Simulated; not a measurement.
# BSi+ (triplet): one geometry, many settings, part 2 of 2

Gaussian basis; the settings change from run to run. Earlier steps stand in the parts before.

### Step 9. BCCD on ROHF/cc-pVTZ-DK

Input file in.yaml:

```yaml
crystal:
  periodic: [false, false, false]
  atoms:
    - {symbol: Si, position_ang: [0.000000, 0.000000, 0.000000]}
    - {symbol: B, position_ang: [0.000000, 0.000000, 1.919159]}
basis:
  gaussian: {orbitals: cc-pVTZ-DK}
total_charge: 1
magnetization: {spin_polarized: false, initial_magnetization: 2}
correlation: {method: bccd, electrons: outside_noble_gas, diis_vectors: 2}
output: {forces: true}
```

The run is started by

```console
> dft run in.yaml --threads 1 --pin off --events-out ev --progress --plain --max-ram 2393MiB
```

The log of the run:

```text
Functional definition: HF
  name "HF"
  cite "Fock, Z. Phys. 61, 126 (1930) doi:10.1007/BF01340294"
  parent pbe
  exchange = exact_x
  correlation = 0
387 factors; integrals over basis functions are off by at most 1.2e-3 eV
mean field evaluation 1: about -8537.2199 eV, gradient 6.5e0 eV
mean field evaluation 2: about -8537.2271 eV, gradient 6.5e0 eV
mean field evaluation 4: about -8537.4865 eV, gradient 1.8e0 eV
mean field evaluation 8: about -8537.5615 eV, gradient 1.9e-1 eV
mean field evaluation 16: about -8537.5986 eV, gradient 5.2e-1 eV
mean field evaluation 32: about -8537.5516 eV, gradient 1.9e-1 eV
mean field evaluation 64: about -8537.5511 eV, gradient 1.1e0 eV
mean field evaluation 96: about -8538.3727 eV, gradient 1.9e-1 eV
mean field evaluation 128: about -8538.3736 eV, gradient 4.4e-3 eV
mean field evaluation 160: about -8533.2158 eV, gradient 1.5e-2 eV
mean field evaluation 192: about -8534.8085 eV, gradient 9.1e-5 eV
mean field evaluation 224: about -8535.3153 eV, gradient 5.6e-2 eV
mean field evaluation 256: about -8528.8225 eV, gradient 1.3e1 eV
mean field evaluation 288: about -8538.3736 eV, gradient 1.5e-3 eV
mean field evaluation 320: about -8533.5611 eV, gradient 2.9e-4 eV
mean field evaluation 352: about -8535.3166 eV, gradient 3.3e-1 eV
mean field evaluation 384: about -8534.8085 eV, gradient 4.5e-4 eV
mean field evaluation 416: about -8534.7643 eV, gradient 3.1e0 eV
mean field -8538.37364673 eV, -313.7794439999 hartree, gradient 2.9e-6 eV, S^2 2.000000; 11 other end points of the search recorded, 0 dependent functions left out
mean field evaluation 448: about -8538.0560 eV, gradient 1.2e-1 eV
mean field evaluation 480: about -8538.4075 eV, gradient 8.8e-1 eV
mean field evaluation 512: about -8538.4458 eV, gradient 1.7e-1 eV
determinant -8538.37364673 eV, -313.7794439999 hartree, with singles and doubles -8542.16491250 eV, -313.9187704469 hartree
determinant -8537.56215807 eV, -313.7496223415 hartree, with singles and doubles -8542.10563796 eV, -313.9165921480 hartree
determinant -8535.31536623 eV, -313.6670542644 hartree, with singles and doubles -8539.30764012 eV, -313.8137676238 hartree
determinant -8538.37364673 eV, -313.7794439999 hartree, with singles and doubles -8542.11207764 eV, -313.9168288018 hartree
determinant -8537.56215807 eV, -313.7496223415 hartree, with singles and doubles -8542.01208019 eV, -313.9131539634 hartree
6 core orbitals not correlated: weight in the atoms' cores, before any rotation towards them, 1.000 or more for the frozen orbitals, at most 0.000 for the correlated occupied ones
reference -8538.37364673 eV, -313.7794439999 hartree; 4, 2 occupied and 54, 56 virtual orbitals, 387 factors
second order -2.82880525 eV of doubles, -0.04364933 eV of singles
cycle   1  -3.74618846 eV  change   -7.8e-3 eV  update   1.1e-2
cycle   2  -3.74027022 eV  change    5.9e-3 eV  update   4.8e-3
cycle   3  -3.73717563 eV  change    3.1e-3 eV  update   3.2e-3
cycle   4  -3.73830450 eV  change   -1.1e-3 eV  update   1.7e-3
cycle   5  -3.73898377 eV  change   -6.8e-4 eV  update   8.1e-4
cycle   6  -3.73939387 eV  change   -4.1e-4 eV  update   3.1e-4
cycle   7  -3.73955464 eV  change   -1.6e-4 eV  update   1.6e-4
cycle   8  -3.73961031 eV  change   -5.6e-5 eV  update   7.0e-5
cycle   9  -3.73961065 eV  change   -3.4e-7 eV  update   4.4e-5
cycle  10  -3.73961591 eV  change   -5.3e-6 eV  update   2.7e-5
cycle  11  -3.73961254 eV  change    3.4e-6 eV  update   1.6e-5
cycle  12  -3.73961361 eV  change   -1.1e-6 eV  update   1.0e-5
cycle  13  -3.73961232 eV  change    1.3e-6 eV  update   6.8e-6
cycle  14  -3.73961120 eV  change    1.1e-6 eV  update   4.8e-6
cycle  15  -3.73961017 eV  change    1.0e-6 eV  update   2.9e-6
cycle  16  -3.73960952 eV  change    6.5e-7 eV  update   1.9e-6
cycle  17  -3.73960917 eV  change    3.5e-7 eV  update   1.1e-6
cycle  18  -3.73960902 eV  change    1.5e-7 eV  update   7.7e-7
cycle  19  -3.73960910 eV  change   -7.8e-8 eV  update   5.5e-7
cycle  20  -3.73960899 eV  change    1.1e-7 eV  update   3.9e-7
the calculation of the forces begins
Total energy: -8542.11325572 eV, -313.9168720956 hartree
Relativity: scalar
Atom 0 at     0.000000     0.000000     0.000000 Å, force    -0.000000     0.000000    -2.483701 eV/Å
Atom 1 at     0.000000     0.000000     1.919159 Å, force     0.000000     0.000000     2.483701 eV/Å
Dipole moment:     0.000000    -0.000000     0.146373 e Å
```

It took 10 s on 1 thread of Arm Neoverse V1, shared host; peak memory 0.28 GiB.

From the report: correlation -3.7396 eV; largest double amplitude 0.09.

### Step 10. CISD/6-31++G**

Input file in.yaml:

```yaml
crystal:
  periodic: [false, false, false]
  atoms:
    - {symbol: Si, position_ang: [0.000000, 0.000000, 0.000000]}
    - {symbol: B, position_ang: [0.000000, 0.000000, 1.919159]}
basis:
  gaussian: {orbitals: "6-31++G**"}
total_charge: 1
magnetization: {spin_polarized: false, initial_magnetization: 2}
correlation: {active_space: {ras: {orbitals: [2, 2, 32], electrons: 6, max_holes: 2, max_particles: 2}, fixed_orbitals: true}}
```

Launched as before.

The log of the run:

```text
Functional definition: HF
  name "HF"
  cite "Fock, Z. Phys. 61, 126 (1930) doi:10.1007/BF01340294"
  parent pbe
  exchange = exact_x
  correlation = 0
354 factors; integrals over basis functions are off by at most 8.1e-4 eV
mean field evaluation 1: about -8519.6563 eV, gradient 6.1e0 eV
mean field evaluation 2: about -8519.6898 eV, gradient 6.1e0 eV
mean field evaluation 4: about -8519.9467 eV, gradient 2.1e0 eV
mean field evaluation 8: about -8520.0192 eV, gradient 6.7e-1 eV
mean field evaluation 16: about -8520.0776 eV, gradient 5.3e-1 eV
mean field evaluation 32: about -8519.9839 eV, gradient 4.5e-1 eV
mean field evaluation 64: about -8520.9181 eV, gradient 9.6e-1 eV
mean field evaluation 96: about -8520.0177 eV, gradient 1.0e0 eV
mean field -8520.92139914 eV, -313.1380857303 hartree, gradient 3.3e-6 eV, S^2 2.000000; 10 other end points of the search recorded, 0 dependent functions left out
reference -8520.92139914 eV, -313.1380857303 hartree; 10, 8 occupied and 32, 34 virtual orbitals, 354 factors
state -8524.05697743 eV, -313.2533161074 hartree
Total energy: -8524.05697743 eV, -313.2533161074 hartree
```

Run time: 1.3 s. Hardware: 1 thread of Arm Neoverse V1, shared host.

From the report: 11,888 determinants.

### Step 11. All runs side by side

```tsv
level	correlated	functions	energy (eV)	time
NEVPT4(SD)(6,4)/6-31G	all	22	-8522.2215	0.54 s
NEVPT2(6,4)/def2-SVP	all	32	-8520.3513	0.82 s
CASSCF(4,7)/6-31++G**		42	-8522.1244	3.9 s
HF/aug-cc-pVDZ (beside a point charge)		50	-8526.4042	0.9 s
MP2 on UHF/def2-SVPD (relativity set)	outside noble gas	44	-8535.5079	1.7 s
BCCD(T)/6-31G (on PBE orbitals)	valence	22	-8522.5131	1.5 s
MRCISD+Q(relaxed)(2,6)/STO-3G (mean of several states)	outside noble gas	14	-8426.1073	0.72 s
BCCD on ROHF/cc-pVTZ-DK	outside noble gas	64	-8542.1133	10 s
CISD/6-31++G**	outside noble gas	42	-8524.0570	1.3 s
```

### Step 12. Summary of results

The summary covers parts 1 to 2.

| quantity | value |
| --- | --- |
| runs | 9 |
| quickest | NEVPT4(SD)(6,4)/6-31G, 0.54 s |
| slowest | BCCD on ROHF/cc-pVTZ-DK, 10 s |

What this shows: Total energies in different bases, with other cores or another treatment of relativity can't be set against each other. BCCD on ROHF/cc-pVTZ-DK took 19 times as long as NEVPT4(SD)(6,4)/6-31G; the jobs differ in more than the method.
